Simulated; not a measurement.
**AlH4+ (triplet): one geometry, many settings at distance Al1–H5 = 2.032 Å**

What do other methods and options give for AlH4+ (triplet) at this geometry, and how long do they take?

Computed with an electronic-structure code, Gaussian basis. Level: the settings change from run to run.

21 further runs of the same task are left out: 12 for a known fault of the program, 8 that didn't finish, 1 set aside as unsound or not needed.

## 1. The geometry

The geometry derives from a PBE0/def2-TZVP stationary point (not a proven minimum). One bond is set to the value named and the two fragments are kept rigid.

5 atoms, charge 1, spin multiplicity 3.

Atoms are counted from 1 here; the program's logs count them from 0.

Bond lengths: Al1–H2 1.663 Å, Al1–H3 1.663 Å, Al1–H4 1.663 Å. Angles: H2–Al1–H3 135.7°, H2–Al1–H4 64.5°, H3–Al1–H4 135.7°.

Geometry (Å):

```
Al   -0.00456    0.01013    0.00448
H     0.61662    1.42056    0.63040
H    -0.62952   -1.39729    0.63341
H    -0.63446    1.41365   -0.62822
H     0.76952   -1.70807   -0.75553
```

## 2. BCCD on UHF/cc-pVDZ

Input file in.yaml:

```yaml
crystal:
  periodic: [false, false, false]
  atoms:
    - {symbol: Al, position_ang: [-0.004563, 0.010129, 0.004480]}
    - {symbol: H, position_ang: [0.616617, 1.420558, 0.630397]}
    - {symbol: H, position_ang: [-0.629517, -1.397287, 0.633415]}
    - {symbol: H, position_ang: [-0.634458, 1.413650, -0.628218]}
    - {symbol: H, position_ang: [0.769516, -1.708070, -0.755531]}
basis:
  gaussian: {orbitals: cc-pVDZ, fitting: {mean_field: def2-universal-jkfit}}
total_charge: 1
magnetization: {spin_polarized: true, initial_magnetization: 2}
correlation: {method: bccd, electrons: outside_noble_gas}
scf: {omitted_lower_state_checks: [cluster_reference]}
```

On the command line:

```sh
dft run in.yaml --threads 1 --pin off --events-out ev --progress --plain --max-ram 2393MiB
```

What it wrote (excerpt; [...] marks lines left out):

```text
Functional definition: HF
  name "HF"
  cite "Fock, Z. Phys. 61, 126 (1930) doi:10.1007/BF01340294"
  parent pbe
[...]
200 factors; integrals over basis functions are off by at most 5.0e-1 eV
[...]
mean field -6633.06726929 eV, -243.7607260919 hartree, gradient 2.6e-6 eV, S^2 2.043720; 0 other end points of the search recorded, 0 dependent functions left out
5 core orbitals not correlated: weight in the atoms' cores, before any rotation towards them, 1.000 or more for the frozen orbitals, at most 0.000 for the correlated occupied ones
reference -6633.06726929 eV, -243.7607260919 hartree; 4, 2 occupied and 29, 31 virtual orbitals, 200 factors
second order -1.67923355 eV of doubles, -0.00000000 eV of singles
cycle   1  -2.11791645 eV  change   -4.4e-1 eV  update   6.1e-2
[...]
cycle  13  -2.38881916 eV  change   -1.7e-7 eV  update   1.6e-6
Total energy: -6635.45608845 eV, -243.8485135768 hartree
Checks for a lower state left out: cluster_reference
```

Run time: 0.48 s. Hardware: 1 thread of Arm Neoverse V1, shared host.

From the report: ⟨S²⟩ of the determinant 2.044 (pure triplet: 2.00); correlation -2.3888 eV; largest double amplitude 0.05.

## 3. CASSCF(2,8)/cc-pVDZ

Input file in.yaml:

```yaml
crystal:
  periodic: [false, false, false]
  atoms:
    - {symbol: Al, position_ang: [-0.004563, 0.010129, 0.004480]}
    - {symbol: H, position_ang: [0.616617, 1.420558, 0.630397]}
    - {symbol: H, position_ang: [-0.629517, -1.397287, 0.633415]}
    - {symbol: H, position_ang: [-0.634458, 1.413650, -0.628218]}
    - {symbol: H, position_ang: [0.769516, -1.708070, -0.755531]}
basis:
  gaussian: {orbitals: cc-pVDZ}
total_charge: 1
magnetization: {spin_polarized: false, initial_magnetization: 2}
correlation: {active_space: {window: {electrons: 2, orbitals: 8}}}
accuracy: high
scf: {lower_state_search: off}
output: {forces: true}
```

Launched as before.

What it wrote (excerpt; [...] marks lines left out):

```text
Functional definition: HF
  name "HF"
  cite "Fock, Z. Phys. 61, 126 (1930) doi:10.1007/BF01340294"
  parent pbe
[...]
808 factors; integrals over basis functions are off by at most 3.8e-9 eV
[...]
mean field -6632.77375452 eV, -243.7499396233 hartree, gradient 1.7e-8 eV, S^2 2.000000; 0 other end points of the search recorded, 0 dependent functions left out
reference -6632.77375452 eV, -243.7499396233 hartree; 9, 7 occupied and 29, 31 virtual orbitals, 808 factors
state -6632.78375658 eV, -243.7503071919 hartree
[...]
Total energy: -6632.78375658 eV, -243.7503071919 hartree
Atom 0 at    -0.004563     0.010129     0.004480 Å, force    -0.997066    -1.602944     0.999890 eV/Å
Atom 1 at     0.616617     1.420558     0.630397 Å, force     0.126431     0.086285    -0.230537 eV/Å
Atom 2 at    -0.629517    -1.397287     0.633415 Å, force     0.424977     1.122660    -0.428592 eV/Å
Atom 3 at    -0.634458     1.413650    -0.628218 Å, force     0.230818     0.086861    -0.125522 eV/Å
Atom 4 at     0.769516    -1.708070    -0.755531 Å, force     0.214840     0.307138    -0.215239 eV/Å
Dipole moment:     0.210360     0.035937    -0.209297 e Å
Checks for a lower state left out: stability, starts, cluster_reference, orbital_swaps, neighbouring_geometries, increment
```

Run time: 3 s. Hardware: 1 thread of Arm Neoverse V1, shared host.

From the report: 64 determinants; active occupations 1.00, 1.00, 0.00, 0.00, 0.00, 0.00, 0.00, 0.00.

## 4. BCCD(T) on UHF/def2-SVPD

Changes to in.yaml since step 3:

```diff
@@ -9,8 +9,6 @@
 basis:
-  gaussian: {orbitals: cc-pVDZ}
+  gaussian: {orbitals: def2-SVPD, fitting: {mean_field: def2-universal-jkfit}}
 total_charge: 1
-magnetization: {spin_polarized: false, initial_magnetization: 2}
-correlation: {active_space: {window: {electrons: 2, orbitals: 8}}}
-accuracy: high
-scf: {lower_state_search: off}
+magnetization: {spin_polarized: true, initial_magnetization: 2}
+correlation: {method: bccd_t, electrons: outside_noble_gas}
 output: {forces: true}
```

Launched as before.

What it wrote (excerpt; [...] marks lines left out):

```text
Functional definition: HF
  name "HF"
  cite "Fock, Z. Phys. 61, 126 (1930) doi:10.1007/BF01340294"
  parent pbe
[...]
200 factors; integrals over basis functions are off by at most 4.9e-1 eV
[...]
mean field -6631.08482766 eV, -243.6878727057 hartree, gradient 3.0e-6 eV, S^2 2.046178; 1 other end points of the search recorded, 0 dependent functions left out
determinant -6631.08482766 eV, -243.6878727057 hartree, with singles and doubles -6633.56934133 eV, -243.7791768990 hartree
determinant -6627.58885453 eV, -243.5593980628 hartree, with singles and doubles -6630.21530678 eV, -243.6559184029 hartree
5 core orbitals not correlated: weight in the atoms' cores, before any rotation towards them, 1.000 or more for the frozen orbitals, at most 0.000 for the correlated occupied ones
reference -6631.08482766 eV, -243.6878727057 hartree; 4, 2 occupied and 47, 49 virtual orbitals, 200 factors
second order -1.75079370 eV of doubles, -0.00000000 eV of singles
cycle   1  -2.45142328 eV  change   -1.5e-1 eV  update   2.4e-2
[...]
cycle  13  -2.46647119 eV  change   -4.5e-8 eV  update   6.6e-7
perturbative correction -0.05239164 eV, -0.0019253571 hartree
[...]
Total energy: -6633.60369048 eV, -243.7804392071 hartree
Atom 0 at    -0.004563     0.010129     0.004480 Å, force    -0.312584    -1.537521     0.319150 eV/Å
Atom 1 at     0.616617     1.420558     0.630397 Å, force     0.133714     0.065455    -0.078594 eV/Å
Atom 2 at    -0.629517    -1.397287     0.633415 Å, force     0.277163     0.625110    -0.278934 eV/Å
Atom 3 at    -0.634458     1.413650    -0.628218 Å, force     0.079038     0.065153    -0.133600 eV/Å
Atom 4 at     0.769516    -1.708070    -0.755531 Å, force    -0.177331     0.781803     0.171978 eV/Å
Dipole moment:     0.115158     0.020048    -0.114578 e Å
```

Wall time 3 s (1 thread of Arm Neoverse V1, shared host).

From the report: ⟨S²⟩ of the determinant 2.046 (pure triplet: 2.00); correlation -2.5189 eV; largest double amplitude 0.05.

## 5. MP2 on ROHF/cc-pVDZ

Changes to in.yaml since step 4:

```diff
@@ -9,6 +9,6 @@
 basis:
-  gaussian: {orbitals: def2-SVPD, fitting: {mean_field: def2-universal-jkfit}}
+  gaussian: {orbitals: cc-pVDZ}
 total_charge: 1
-magnetization: {spin_polarized: true, initial_magnetization: 2}
-correlation: {method: bccd_t, electrons: outside_noble_gas}
+magnetization: {spin_polarized: false, initial_magnetization: 2}
+correlation: {method: mp2, electrons: outside_noble_gas}
 output: {forces: true}
```

Same command.

What it wrote (excerpt; [...] marks lines left out):

```text
Functional definition: HF
  name "HF"
  cite "Fock, Z. Phys. 61, 126 (1930) doi:10.1007/BF01340294"
  parent pbe
[...]
351 factors; integrals over basis functions are off by at most 1.3e-3 eV
[...]
mean field -6632.77370296 eV, -243.7499377285 hartree, gradient 1.3e-6 eV, S^2 2.000000; 2 other end points of the search recorded, 0 dependent functions left out
5 core orbitals not correlated: weight in the atoms' cores, before any rotation towards them, 1.000 or more for the frozen orbitals, at most 0.000 for the correlated occupied ones
reference -6632.77370296 eV, -243.7499377285 hartree; 4, 2 occupied and 29, 31 virtual orbitals, 351 factors
second order -1.81788627 eV of doubles, -0.15252484 eV of singles
[...]
Total energy: -6634.74411408 eV, -243.8223490013 hartree
Atom 0 at    -0.004563     0.010129     0.004480 Å, force    -0.612121    -1.577271     0.617111 eV/Å
Atom 1 at     0.616617     1.420558     0.630397 Å, force     0.155518     0.066837    -0.130981 eV/Å
Atom 2 at    -0.629517    -1.397287     0.633415 Å, force     0.394323     0.821317    -0.396469 eV/Å
Atom 3 at    -0.634458     1.413650    -0.628218 Å, force     0.131547     0.066705    -0.155097 eV/Å
Atom 4 at     0.769516    -1.708070    -0.755531 Å, force    -0.069267     0.622411     0.065436 eV/Å
Dipole moment:     0.159787     0.026752    -0.158977 e Å
```

Wall time 0.39 s (1 thread of Arm Neoverse V1, shared host).

## 6. CCSDT/6-31G*

Changes to in.yaml since step 5:

```diff
@@ -9,6 +9,6 @@
 basis:
-  gaussian: {orbitals: cc-pVDZ}
+  gaussian: {orbitals: "6-31G*"}
 total_charge: 1
 magnetization: {spin_polarized: false, initial_magnetization: 2}
-correlation: {method: mp2, electrons: outside_noble_gas}
-output: {forces: true}
+hamiltonian: {xc: {name: PBE}}
+correlation: {method: ccsdt, electrons: valence}
```

The command is unchanged.

What it wrote (excerpt; [...] marks lines left out):

```text
Functional definition: PBE
  name "PBE"
  cite "Perdew, Burke & Ernzerhof, Phys. Rev. Lett. 77, 3865 (1996) doi:10.1103/PhysRevLett.77.3865"
  parent pbe
[...]
511 factors; integrals over basis functions are off by at most 1.7e-7 eV
[...]
mean field -6643.73843064 eV, -244.1528840385 hartree, gradient 2.1e-7 eV, S^2 2.000000; 0 other end points of the search recorded, 0 dependent functions left out
5 core orbitals not correlated: weight in the atoms' cores, before any rotation towards them, 1.000 or more for the frozen orbitals, at most 0.000 for the correlated occupied ones
reference -6631.82416586 eV, -243.7150428836 hartree; 4, 2 occupied and 18, 20 virtual orbitals, 511 factors
second order -1.51216462 eV of doubles, -0.32018722 eV of singles
cycle   1  -2.20810488 eV  change   -3.7e-1 eV  update   6.1e-2
[...]
cycle  16  -2.47577058 eV  change   -3.6e-7 eV  update   3.2e-7
Total energy: -6634.29993644 eV, -243.8060257741 hartree
```

Run time: 1.8 s. Hardware: 1 thread of Arm Neoverse V1, shared host.

From the report: correlation -2.4758 eV; T1 0.037; largest double amplitude 0.07. The orbitals are Kohn-Sham ones, so correlation energy and T1 don't compare with those on Hartree-Fock orbitals.

## 7. CCSDT(Q) on UHF/cc-pVDZ

Changes to in.yaml since step 6:

```diff
@@ -9,6 +9,7 @@
 basis:
-  gaussian: {orbitals: "6-31G*"}
+  gaussian: {orbitals: cc-pVDZ}
 total_charge: 1
-magnetization: {spin_polarized: false, initial_magnetization: 2}
-hamiltonian: {xc: {name: PBE}}
-correlation: {method: ccsdt, electrons: valence}
+magnetization: {spin_polarized: true, initial_magnetization: 2}
+correlation: {method: ccsdt_q, electrons: outside_noble_gas}
+scf: {omitted_lower_state_checks: [cluster_reference]}
+output: {forces: true}
```

Launched as before.

What it wrote (excerpt; [...] marks lines left out):

```text
Functional definition: HF
  name "HF"
  cite "Fock, Z. Phys. 61, 126 (1930) doi:10.1007/BF01340294"
  parent pbe
[...]
720 factors; integrals over basis functions are off by at most 2.3e-7 eV
[...]
mean field -6633.06668141 eV, -243.7607044878 hartree, gradient 4.8e-6 eV, S^2 2.043758; 0 other end points of the search recorded, 0 dependent functions left out
5 core orbitals not correlated: weight in the atoms' cores, before any rotation towards them, 1.000 or more for the frozen orbitals, at most 0.000 for the correlated occupied ones
reference -6633.06668141 eV, -243.7607044878 hartree; 4, 2 occupied and 29, 31 virtual orbitals, 720 factors
second order -1.68651067 eV of doubles, -0.00000000 eV of singles
cycle   1  -2.10877151 eV  change   -4.2e-1 eV  update   6.2e-2
[...]
cycle  17  -2.46083554 eV  change    1.2e-7 eV  update   3.3e-7
perturbative correction -0.00110597 eV, -0.0000406435 hartree
[...]
Total energy: -6635.52862292 eV, -243.8511791695 hartree
Atom 0 at    -0.004563     0.010129     0.004480 Å, force    -0.303540    -1.567717     0.310326 eV/Å
Atom 1 at     0.616617     1.420558     0.630397 Å, force     0.179937     0.121849    -0.036920 eV/Å
Atom 2 at    -0.629517    -1.397287     0.633415 Å, force     0.239937     0.566399    -0.241609 eV/Å
Atom 3 at    -0.634458     1.413650    -0.628218 Å, force     0.037334     0.121061    -0.180383 eV/Å
Atom 4 at     0.769516    -1.708070    -0.755531 Å, force    -0.153668     0.758408     0.148585 eV/Å
Dipole moment:     0.115581     0.027204    -0.115038 e Å
Checks for a lower state left out: cluster_reference
```

It took 30 s on 1 thread of Arm Neoverse V1, shared host; peak memory 0.48 GiB.

From the report: ⟨S²⟩ of the determinant 2.044 (pure triplet: 2.00); correlation -2.4619 eV; T1 0.028; largest double amplitude 0.06.

## 8. NEVPT4(SD)(6,4)/def2-SVP

Input file in.yaml:

```yaml
crystal:
  periodic: [false, false, false]
  atoms:
    - {symbol: Al, position_ang: [-0.004563, 0.010129, 0.004480]}
    - {symbol: H, position_ang: [0.616617, 1.420558, 0.630397]}
    - {symbol: H, position_ang: [-0.629517, -1.397287, 0.633415]}
    - {symbol: H, position_ang: [-0.634458, 1.413650, -0.628218]}
    - {symbol: H, position_ang: [0.769516, -1.708070, -0.755531]}
basis:
  gaussian: {orbitals: def2-SVP, fitting: {mean_field: def2-universal-jkfit}}
total_charge: 1
magnetization: {spin_polarized: false, initial_magnetization: 2}
correlation: {method: fic_nevpt4_sd, electrons: outside_noble_gas, active_space: {window: {electrons: 6, orbitals: 4}}}
```

The command is unchanged.

What it wrote:

```text
Functional definition: HF
  name "HF"
  cite "Fock, Z. Phys. 61, 126 (1930) doi:10.1007/BF01340294"
  parent pbe
  exchange = exact_x
  correlation = 0
200 factors; integrals over basis functions are off by at most 4.9e-1 eV
mean field evaluation 1: about -6629.9389 eV, gradient 7.5e0 eV
mean field evaluation 2: about -6630.4628 eV, gradient 2.1e0 eV
mean field evaluation 4: about -6630.5917 eV, gradient 8.0e-1 eV
mean field evaluation 8: about -6628.5277 eV, gradient 1.0e1 eV
mean field evaluation 16: about -6630.6229 eV, gradient 6.9e-7 eV
mean field -6630.62294042 eV, -243.6708986627 hartree, gradient 6.9e-7 eV, S^2 2.000000; 2 other end points of the search recorded, 0 dependent functions left out
reference -6630.62294042 eV, -243.6708986627 hartree; 9, 7 occupied and 29, 31 virtual orbitals, 200 factors
state -6630.62294042 eV, -243.6708986627 hartree
state -6630.62294042 eV, -243.6708986627 hartree; corrected -6633.12133727 eV, -243.7627130536 hartree
Total energy: -6633.12133727 eV, -243.7627130536 hartree
```

Run time: 0.39 s. Hardware: 1 thread of Arm Neoverse V1, shared host.

From the report: 6 determinants; active occupations 2.00, 2.00, 1.00, 1.00.

## 9. CCSDT(Q)/B on UHF/cc-pVDZ

Input file in.yaml:

```yaml
crystal:
  periodic: [false, false, false]
  atoms:
    - {symbol: Al, position_ang: [-0.004563, 0.010129, 0.004480]}
    - {symbol: H, position_ang: [0.616617, 1.420558, 0.630397]}
    - {symbol: H, position_ang: [-0.629517, -1.397287, 0.633415]}
    - {symbol: H, position_ang: [-0.634458, 1.413650, -0.628218]}
    - {symbol: H, position_ang: [0.769516, -1.708070, -0.755531]}
basis:
  gaussian: {orbitals: cc-pVDZ}
total_charge: 1
magnetization: {spin_polarized: true, initial_magnetization: 2}
correlation: {method: ccsdt_q_b, electrons: valence}
output: {forces: true}
```

Same command.

What it wrote (excerpt; [...] marks lines left out):

```text
Functional definition: HF
  name "HF"
  cite "Fock, Z. Phys. 61, 126 (1930) doi:10.1007/BF01340294"
  parent pbe
[...]
720 factors; integrals over basis functions are off by at most 2.3e-7 eV
[...]
mean field -6633.06668141 eV, -243.7607044878 hartree, gradient 4.8e-6 eV, S^2 2.043758; 1 other end points of the search recorded, 0 dependent functions left out
determinant -6633.06668141 eV, -243.7607044878 hartree, with singles and doubles -6635.47499216 eV, -243.8492082754 hartree
determinant -6629.57611663 eV, -243.6324285979 hartree, with singles and doubles -6632.12329939 eV, -243.7260358381 hartree
5 core orbitals not correlated: weight in the atoms' cores, before any rotation towards them, 1.000 or more for the frozen orbitals, at most 0.000 for the correlated occupied ones
reference -6633.06668141 eV, -243.7607044878 hartree; 4, 2 occupied and 29, 31 virtual orbitals, 720 factors
second order -1.68651067 eV of doubles, -0.00000000 eV of singles
cycle   1  -2.10877151 eV  change   -4.2e-1 eV  update   6.2e-2
[...]
cycle  17  -2.46083554 eV  change    1.2e-7 eV  update   3.3e-7
perturbative correction -0.00105763 eV, -0.0000388672 hartree
[...]
Total energy: -6635.52857459 eV, -243.8511773932 hartree
Atom 0 at    -0.004563     0.010129     0.004480 Å, force    -0.303621    -1.567714     0.310406 eV/Å
Atom 1 at     0.616617     1.420558     0.630397 Å, force     0.179941     0.121827    -0.036955 eV/Å
Atom 2 at    -0.629517    -1.397287     0.633415 Å, force     0.239981     0.566423    -0.241652 eV/Å
Atom 3 at    -0.634458     1.413650    -0.628218 Å, force     0.037369     0.121040    -0.180386 eV/Å
Atom 4 at     0.769516    -1.708070    -0.755531 Å, force    -0.153670     0.758423     0.148587 eV/Å
Dipole moment:     0.115589     0.027203    -0.115046 e Å
```

It took 33 s on 1 thread of Arm Neoverse V1, shared host; peak memory 0.5 GiB.

From the report: ⟨S²⟩ of the determinant 2.044 (pure triplet: 2.00); correlation -2.4619 eV; T1 0.028; largest double amplitude 0.06.

## 10. NEVPT4(SD)(6,6)/cc-pVDZ

Changes to in.yaml since step 9:

```diff
@@ -11,4 +11,4 @@
 total_charge: 1
-magnetization: {spin_polarized: true, initial_magnetization: 2}
-correlation: {method: ccsdt_q_b, electrons: valence}
-output: {forces: true}
+magnetization: {spin_polarized: false, initial_magnetization: 2}
+correlation: {method: fic_nevpt4_sd, electrons: outside_noble_gas, active_space: {window: {electrons: 6, orbitals: 6}}}
+scf: {lower_state_search: off}
```

Same command.

What it wrote (excerpt; [...] marks lines left out):

```text
Functional definition: HF
  name "HF"
  cite "Fock, Z. Phys. 61, 126 (1930) doi:10.1007/BF01340294"
  parent pbe
[...]
351 factors; integrals over basis functions are off by at most 1.3e-3 eV
[...]
mean field -6632.77370296 eV, -243.7499377285 hartree, gradient 1.3e-6 eV, S^2 2.000000; 0 other end points of the search recorded, 0 dependent functions left out
reference -6632.77370296 eV, -243.7499377285 hartree; 9, 7 occupied and 29, 31 virtual orbitals, 351 factors
state -6633.59682875 eV, -243.7801870433 hartree
state -6633.59682875 eV, -243.7801870433 hartree; corrected -6635.35100591 eV, -243.8446518646 hartree
Total energy: -6635.35100591 eV, -243.8446518646 hartree
Checks for a lower state left out: stability, starts, cluster_reference, orbital_swaps, neighbouring_geometries, increment
```

Run time: 0.72 s. Hardware: 1 thread of Arm Neoverse V1, shared host.

From the report: 192 determinants; active occupations 2.00, 1.96, 1.00, 1.00, 0.03, 0.01.

## 11. The runs in one table

Where basis and cores are those of an earlier FCI/cc-pVDZ run (-6635.5289 eV), and the state is the same kind, the miss against it is given.

```
                         level         correlated  functions  energy (eV)  from FCI (meV)    time
           BCCD on UHF/cc-pVDZ  outside noble gas         38   -6635.4561            72.8  0.48 s
           CASSCF(2,8)/cc-pVDZ                            38   -6632.7838          2745.2     3 s
      BCCD(T) on UHF/def2-SVPD  outside noble gas         56   -6633.6037                     3 s
           MP2 on ROHF/cc-pVDZ  outside noble gas         38   -6634.7441           784.8  0.39 s
CCSDT/6-31G* (on PBE orbitals)            valence         27   -6634.2999                   1.8 s
       CCSDT(Q) on UHF/cc-pVDZ  outside noble gas         38   -6635.5286             0.3    30 s
      NEVPT4(SD)(6,4)/def2-SVP  outside noble gas         38   -6633.1213                  0.39 s
     CCSDT(Q)/B on UHF/cc-pVDZ            valence         38   -6635.5286             0.4    33 s
       NEVPT4(SD)(6,6)/cc-pVDZ  outside noble gas         38   -6635.3510           177.9  0.72 s
```

## 12. Results

| quantity | value |
| --- | --- |
| runs | 9 |
| quickest | MP2 on ROHF/cc-pVDZ, 0.39 s |
| slowest | CCSDT(Q)/B on UHF/cc-pVDZ, 33 s |

**Reading.** Total energies in different bases, with other cores or another treatment of relativity can't be set against each other. CCSDT(Q)/B on UHF/cc-pVDZ took 85 times as long as MP2 on ROHF/cc-pVDZ; the jobs differ in more than the method. Among the correlated runs with a miss given, it spans +0 to +785 meV. Hartree-Fock, CASSCF and CASCI lack dynamic correlation by design.
